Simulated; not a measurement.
# Al₂C+ (quartet): correlated methods under varied settings, part 2 of 2

Gaussian basis; the settings change from run to run.

**6. BCCD(T)/cc-pVDZ**

in.yaml

```yaml
crystal:
  periodic: [false, false, false]
  atoms:
    - {symbol: Al, position_ang: [0.000000, 0.000000, 2.419367]}
    - {symbol: Al, position_ang: [0.000000, 0.000000, -0.261933]}
    - {symbol: C, position_ang: [0.000000, 0.000000, -2.157433]}
basis:
  gaussian: {orbitals: cc-pVDZ, fitting: {mean_field: def2-universal-jkfit}}
total_charge: 1
magnetization: {spin_polarized: false, initial_magnetization: 3}
hamiltonian: {xc: {name: B3LYP}}
correlation: {method: bccd_t, electrons: outside_noble_gas}
accuracy: high
scf: {omitted_lower_state_checks: [cluster_reference]}
output: {forces: true}
```

Command:

```
$ dft run in.yaml --threads 1 --pin off --events-out ev --progress --plain --max-ram 2393MiB
```

The log of the run, cut to the lines that bear on the results:

```text
Functional definition: B3LYP
  name "B3LYP"
  cite "Stephens, Devlin, Chabalowski & Frisch, J. Phys. Chem. 98, 11623 (1994) doi:10.1021/j100096a001"
  cite "Becke, Phys. Rev. A 38, 3098 (1988) doi:10.1103/PhysRevA.38.3098"
  cite "Lee, Yang & Parr, Phys. Rev. B 37, 785 (1988) doi:10.1103/PhysRevB.37.785"
  cite "Vosko, Wilk & Nusair, Can. J. Phys. 58, 1200 (1980) doi:10.1139/p80-159"
[...]
331 factors; integrals over basis functions are off by at most 5.1e-2 eV
[...]
mean field -14218.64628290 eV, -522.5256131519 hartree, gradient 1.8e-8 eV, S^2 3.750000; 1 other end points of the search recorded, 0 dependent functions left out
11 core orbitals not correlated: weight in the atoms' cores, before any rotation towards them, 1.000 or more for the frozen orbitals, at most 0.000 for the correlated occupied ones
reference -14185.21384568 eV, -521.2969937453 hartree; 6, 3 occupied and 33, 36 virtual orbitals, 331 factors
second order -4.19439724 eV of doubles, -0.32663959 eV of singles
cycle   1  -5.05827649 eV  change   -5.3e-1 eV  update   9.4e-2
[...]
cycle  28  -5.39966679 eV  change  -4.6e-10 eV  update  8.2e-10
perturbative correction -0.17933868 eV, -0.0065905749 hartree
[...]
Total energy: -14190.79285115 eV, -521.5020184148 hartree
Atom 0 at     0.000000     0.000000     2.419367 Å, force     0.000000     0.000000     1.564782 eV/Å
Atom 1 at     0.000000     0.000000    -0.261933 Å, force    -0.000000     0.000000    -0.876683 eV/Å
Atom 2 at     0.000000     0.000000    -2.157433 Å, force     0.000000     0.000000    -0.688098 eV/Å
Dipole moment:     0.000000    -0.000000     0.726024 e Å
Checks for a lower state left out: cluster_reference
```

It took 16 s on 1 thread of Arm Neoverse V1, shared host.

From the report: correlation -5.5790 eV; largest double amplitude 0.09.

**7. BCCD(T) on UHF/cc-pVDZ**

in.yaml

```yaml
crystal:
  periodic: [false, false, false]
  atoms:
    - {symbol: Al, position_ang: [0.000000, 0.000000, 2.419367]}
    - {symbol: Al, position_ang: [0.000000, 0.000000, -0.261933]}
    - {symbol: C, position_ang: [0.000000, 0.000000, -2.157433]}
basis:
  gaussian: {orbitals: cc-pVDZ, point_charges: [{charge: 1.00, position_ang: [3.248, 0.966, -0.204]}]}
total_charge: 1
magnetization: {spin_polarized: true, initial_magnetization: 3}
correlation: {method: bccd_t, electrons: outside_noble_gas}
```

The command is unchanged.

The log of the run, cut to the lines that bear on the results:

```text
Functional definition: HF
  name "HF"
  cite "Fock, Z. Phys. 61, 126 (1930) doi:10.1007/BF01340294"
  parent pbe
[...]
497 factors; integrals over basis functions are off by at most 5.9e-4 eV
[...]
mean field -14182.46732900 eV, -521.1960611190 hartree, gradient 2.6e-6 eV, S^2 4.195984; 22 other end points of the search recorded, 0 dependent functions left out
determinant -14182.46732900 eV, -521.1960611190 hartree, with singles and doubles -14187.17445569 eV, -521.3690448343 hartree
determinant -14182.40000588 eV, -521.1935870401 hartree, with singles and doubles -14187.15957372 eV, -521.3684979320 hartree
determinant -14180.69586364 eV, -521.1309609680 hartree, with singles and doubles -14185.09149453 eV, -521.2924974237 hartree
determinant -14180.63194723 eV, -521.1286120832 hartree, with singles and doubles -14184.97884936 eV, -521.2883577900 hartree
[...]
determinant -14179.94052507 eV, -521.1032027873 hartree, with singles and doubles -14184.78257364 eV, -521.2811447905 hartree
determinant -14182.46732900 eV, -521.1960611190 hartree, with singles and doubles -14187.19445051 eV, -521.3697796306 hartree
determinant -14182.40000588 eV, -521.1935870401 hartree, with singles and doubles -14187.18575095 eV, -521.3694599277 hartree
11 core orbitals not correlated: weight in the atoms' cores, before any rotation towards them, 1.000 or more for the frozen orbitals, at most 0.000 for the correlated occupied ones
reference -14182.46732900 eV, -521.1960611190 hartree; 6, 3 occupied and 33, 36 virtual orbitals, 497 factors
second order -3.33287047 eV of doubles, -0.00000000 eV of singles
cycle   1  -4.80354726 eV  change   -7.6e-2 eV  update   5.1e-2
[...]
cycle  20  -4.72247491 eV  change   -1.3e-6 eV  update   2.7e-6
perturbative correction -0.20230524 eV, -0.0074345806 hartree
Total energy: -14187.39210915 eV, -521.3770434516 hartree
```

Wall time 13 s (1 thread of Arm Neoverse V1, shared host).

From the report: ⟨S²⟩ of the determinant 4.196 (pure quartet: 3.75); correlation -4.9248 eV; largest double amplitude 0.08.

**8. CCSD(T) on ROHF/6-31++G****

in.yaml

```yaml
crystal:
  periodic: [false, false, false]
  atoms:
    - {symbol: Al, position_ang: [0.000000, 0.000000, 2.419367]}
    - {symbol: Al, position_ang: [0.000000, 0.000000, -0.261933]}
    - {symbol: C, position_ang: [0.000000, 0.000000, -2.157433]}
basis:
  gaussian: {orbitals: "6-31++G**"}
total_charge: 1
magnetization: {spin_polarized: false, initial_magnetization: 3}
correlation: {method: ccsd_t, electrons: valence, diis_vectors: 2}
accuracy: high
```

Launched as before.

The log of the run, cut to the lines that bear on the results:

```text
Functional definition: HF
  name "HF"
  cite "Fock, Z. Phys. 61, 126 (1930) doi:10.1007/BF01340294"
  parent pbe
[...]
1067 factors; integrals over basis functions are off by at most 3.5e-9 eV
[...]
mean field -14185.11979779 eV, -521.2935375493 hartree, gradient 2.0e-8 eV, S^2 3.750000; 1 other end points of the search recorded, 0 dependent functions left out
[...]
11 core orbitals not correlated: weight in the atoms' cores, before any rotation towards them, 1.000 or more for the frozen orbitals, at most 0.000 for the correlated occupied ones
reference -14185.11979779 eV, -521.2935375493 hartree; 6, 3 occupied and 48, 51 virtual orbitals, 1067 factors
second order -3.60534388 eV of doubles, -0.02693761 eV of singles
cycle   1  -4.32613754 eV  change   -6.9e-1 eV  update   9.4e-2
[...]
cycle  42  -4.75671138 eV  change   6.1e-10 eV  update  7.6e-10
perturbative correction -0.16567209 eV, -0.0060883370 hartree
Total energy: -14190.04218126 eV, -521.4744318053 hartree
```

Run time: 13 s. Hardware: 1 thread of Arm Neoverse V1, shared host; peak memory 0.28 GiB.

From the report: correlation -4.9224 eV; T1 0.043; largest double amplitude 0.07.

**9. CISD/cc-pVDZ**

in.yaml

```yaml
crystal:
  periodic: [false, false, false]
  atoms:
    - {symbol: Al, position_ang: [0.000000, 0.000000, 2.419367]}
    - {symbol: Al, position_ang: [0.000000, 0.000000, -0.261933]}
    - {symbol: C, position_ang: [0.000000, 0.000000, -2.157433]}
basis:
  gaussian: {orbitals: cc-pVDZ}
total_charge: 1
magnetization: {spin_polarized: false, initial_magnetization: 3}
correlation: {active_space: {ras: {orbitals: [3, 3, 33], electrons: 9, max_holes: 2, max_particles: 2}, fixed_orbitals: true}}
scf: {lower_state_search: off}
output: {forces: true}
```

Same command.

The log of the run, cut to the lines that bear on the results:

```text
Functional definition: HF
  name "HF"
  cite "Fock, Z. Phys. 61, 126 (1930) doi:10.1007/BF01340294"
  parent pbe
[...]
497 factors; integrals over basis functions are off by at most 5.9e-4 eV
[...]
mean field -14185.93025680 eV, -521.3233213685 hartree, gradient 5.8e-6 eV, S^2 3.750000; 0 other end points of the search recorded, 0 dependent functions left out
reference -14185.93025680 eV, -521.3233213685 hartree; 17, 14 occupied and 33, 36 virtual orbitals, 497 factors
state -14190.32344177 eV, -521.4847679382 hartree
[...]
Total energy: -14190.32344177 eV, -521.4847679382 hartree
Atom 0 at     0.000000     0.000000     2.419367 Å, force    -0.000000    -0.000000     1.630789 eV/Å
Atom 1 at     0.000000     0.000000    -0.261933 Å, force    -0.000000     0.000000    -1.126359 eV/Å
Atom 2 at     0.000000     0.000000    -2.157433 Å, force     0.000000     0.000000    -0.504430 eV/Å
Dipole moment:     0.000000    -0.000000     0.671082 e Å
Checks for a lower state left out: starts, cluster_reference, orbital_swaps, neighbouring_geometries, increment
```

Run time: 10 s. Hardware: 1 thread of Arm Neoverse V1, shared host.

From the report: 34,588 determinants.

**10. BCCD/cc-pVDZ**

in.yaml

```yaml
crystal:
  periodic: [false, false, false]
  atoms:
    - {symbol: Al, position_ang: [0.000000, 0.000000, 2.419367]}
    - {symbol: Al, position_ang: [0.000000, 0.000000, -0.261933]}
    - {symbol: C, position_ang: [0.000000, 0.000000, -2.157433]}
basis:
  gaussian: {orbitals: cc-pVDZ}
total_charge: 1
magnetization: {spin_polarized: true, initial_magnetization: 3}
hamiltonian: {xc: {name: r2SCAN}}
correlation: {method: bccd, electrons: outside_noble_gas}
```

Launched as before.

The log of the run, cut to the lines that bear on the results:

```text
Functional definition: r2SCAN
  name "r2SCAN"
  cite "Furness, Kaplan, Ning, Perdew & Sun, J. Phys. Chem. Lett. 11, 8208 (2020) doi:10.1021/acs.jpclett.0c02405"
  cite "Furness, Kaplan, Ning, Perdew & Sun, J. Phys. Chem. Lett. 11, 9248 (2020) doi:10.1021/acs.jpclett.0c03077"
  parent r2scan
[...]
497 factors; integrals over basis functions are off by at most 5.9e-4 eV
[...]
mean field -14215.33229502 eV, -522.4038263437 hartree, gradient 2.7e-6 eV, S^2 3.756810; 4 other end points of the search recorded, 0 dependent functions left out
11 core orbitals not correlated: weight in the atoms' cores, before any rotation towards them, 1.000 or more for the frozen orbitals, at most 0.000 for the correlated occupied ones
reference -14185.35726596 eV, -521.3022643434 hartree; 6, 3 occupied and 33, 36 virtual orbitals, 497 factors
second order -4.12952736 eV of doubles, -0.27455747 eV of singles
cycle   1  -4.93612251 eV  change   -5.3e-1 eV  update   9.4e-2
[...]
cycle  14  -5.28253141 eV  change   -2.0e-7 eV  update   6.6e-6
Total energy: -14190.63979737 eV, -521.4963937921 hartree
```

Run time: 10 s. Hardware: 1 thread of Arm Neoverse V1, shared host.

From the report: ⟨S²⟩ of the determinant 3.757 (pure quartet: 3.75); correlation -5.2825 eV; largest double amplitude 0.09.

**11. The runs in one table**

Where basis and cores are those of an earlier UCCSDT(Q)/cc-pVDZ run (-14190.9550 eV), and the state is the same kind, the miss against it is given.

| level | correlated | functions | energy (eV) | from UCCSDT(Q) (meV) | time |
| --- | --- | --- | --- | --- | --- |
| CCSDT(Q)/B on UHF/STO-3G (beside a point charge) | outside noble gas | 23 | -14017.8222 |  | 6 s |
| MRCISD+Q(relaxed)(5,7)/STO-3G (mean of several states) | valence | 23 | -14017.6331 |  | 3.3 s |
| CCSD on ROHF/STO-3G | valence | 23 | -14020.3522 |  | 0.63 s |
| BCCD/STO-3G (beside a point charge, on r2SCAN orbitals) | all | 23 | -14018.0512 |  | 3.2 s |
| BCCD(T)/cc-pVDZ (on B3LYP orbitals) | outside noble gas | 50 | -14190.7929 | 162.1 | 16 s |
| BCCD(T) on UHF/cc-pVDZ (beside a point charge) | outside noble gas | 50 | -14187.3921 |  | 13 s |
| CCSD(T) on ROHF/6-31++G** | valence | 65 | -14190.0422 |  | 13 s |
| CISD/cc-pVDZ | outside noble gas | 50 | -14190.3234 | 631.6 | 10 s |
| BCCD/cc-pVDZ (on r2SCAN orbitals) | outside noble gas | 50 | -14190.6398 | 315.2 | 10 s |

**12. Summary of results**

The summary covers parts 1 to 2.

| quantity | value |
| --- | --- |
| runs | 9 |
| quickest | CCSD on ROHF/STO-3G, 0.63 s |
| slowest | BCCD(T)/cc-pVDZ (on B3LYP orbitals), 16 s |

In words: Total energies in different bases, with other cores or another treatment of relativity can't be set against each other. BCCD(T)/cc-pVDZ (on B3LYP orbitals) took 25 times as long as CCSD on ROHF/STO-3G; the jobs differ in more than the method. Among the correlated runs with a miss given, it spans +162 to +632 meV. Cores frozen from Kohn-Sham orbitals shift the total energy.
